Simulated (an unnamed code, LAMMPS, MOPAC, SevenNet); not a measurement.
Rock-salt SrO, equilibrium lattice constant a

Reference value: 5.16 Å (measured, 300 K, no zero-point or thermal correction; as tabulated in Santana et al. (2016), arXiv:1608.06321).

```csv
level (code),value (Å)
"ionic model pedone2006 (rigid ions, LAMMPS)",5.145
PM7 semi-empirical Hartree-Fock (MOPAC),4.628
SevenNet-0,5.208
LDA (unnamed code),…
PBE (unnamed code),…
PBEsol-D3(BJ) (unnamed code),5.076
r²SCAN+rVV10 (unnamed code),5.140
B3LYP (VWN-RPA form) (unnamed code),5.201
Hartree–Fock (unnamed code),…
```

### Question
Some entries are withheld; supply them.

### Answer

- LDA (unnamed code), value (Å): 5.064
- PBE (unnamed code), value (Å): 5.195
- Hartree–Fock (unnamed code), value (Å): 5.222

Differences against the reference: ionic model pedone2006 -0.29 %, PM7 semi-empirical Hartree-Fock (MOPAC) -10.3 %, SevenNet-0 +0.93 %, LDA -1.86 %, PBE +0.68 %, PBEsol-D3(BJ) -1.63 %, r²SCAN+rVV10 -0.39 %, B3LYP (VWN-RPA form) +0.79 %, Hartree–Fock +1.20 %.

The reference is not for a static lattice or low temperature, so close values are not ranked against it. Off by more than 1.25 %, or 1.75 % on the side where a correction would as a rule narrow the miss (bounds picked here): PM7 semi-empirical Hartree-Fock (MOPAC) (-10.3 %), LDA (-1.86 %).

The measured value isn't corrected to a static lattice, so vibrations enter the comparison. A static lattice is as a rule a little smaller than the measured one.  PM7 semi-empirical Hartree-Fock (MOPAC): the cell moved over 20 % in volume from its start. PM7 semi-empirical Hartree-Fock (MOPAC): the method was fitted mainly to molecules. PM7 semi-empirical Hartree-Fock (MOPAC): the run uses a supercell at the zone centre in place of a k mesh. Cutoffs and k meshes differ between the levels. The unnamed code's density-functional and Hartree–Fock values are scalar-relativistic unless marked +SOC, with PAW data made under PBE.

Empirical potentials (ionic model pedone2006) are fitted to chosen data: where that held the value shown, agreement is built in, and what lay outside the fit can be far off. Machine-learned potentials (SevenNet-0) are trained on DFT data: a solid inside that data is no test of them.

Differences are worked out from the printed values.
